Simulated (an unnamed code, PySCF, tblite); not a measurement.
**Zinc-blende AlN (metastable phase), band gap**

Reference value: 5.34 eV (measured, temperature not stated, no zero-point or thermal correction; as tabulated in Deguchi et al. (2016), arXiv:1512.06930).

Question: What do GFN1-xTB, LDA, PBE, RPBE, PBE-D3(BJ), r²SCAN, PBE0-D3(BJ), Hartree–Fock, G0W0@Hartree–Fock give, and how far is each from the reference?

Answer: 
```
level (code)                     value (eV)  cell (Å³/atom)  difference (eV)
-------------------------  ----------------  --------------  ---------------
GFN1-xTB (tblite)                      0.00           12.94            -5.34
LDA (unnamed code)                3.24 (indirect)           10.50            -2.10
PBE (unnamed code)                3.32 (indirect)           10.50            -2.02
RPBE (unnamed code)               3.36 (indirect)           10.50            -1.98
PBE-D3(BJ) (unnamed code)         3.32 (indirect)           10.45            -2.02
r²SCAN (unnamed code)             3.93 (indirect)           10.50            -1.41
PBE0-D3(BJ) (unnamed code)        5.31 (indirect)           10.18            -0.03
Hartree–Fock (unnamed code)      12.04 (indirect)           10.50            +6.70
G0W0@Hartree–Fock (PySCF)        7.52 ± 0.1           10.50            +2.18
```

Leaving aside GFN1-xTB (doubt noted below): Of the ranked levels PBE0-D3(BJ) (-0.03 eV) comes nearest. Farthest off among them: Hartree–Fock (+6.70 eV). Of the ranked levels only PBE0-D3(BJ) lands within 1 eV.

Semilocal Kohn–Sham gaps run low as a rule, and all computed gaps are for a static lattice, while measured ones hold electron–phonon shifts unless said otherwise. A gap of zero means that the bands touch or overlap; how far they overlap is not shown.  A ± on a computed value is a rough bar: the spread of its extrapolation, a floor set from checks against published values, or a statistical error. GFN1-xTB: the method was fitted mainly to molecules. Values are at the measured cell; GFN1-xTB at the level's own equilibrium cell; PBE-D3(BJ) at the level's own relaxed cell; PBE0-D3(BJ) at the level's own equilibrium cell. Cutoffs and k meshes differ between the levels. The unnamed code's density-functional and Hartree–Fock values are scalar-relativistic unless marked +SOC, with PAW data made under PBE.

Differences are worked out from the printed values.

The unnamed code is a quantum-chemistry and plane-wave program.
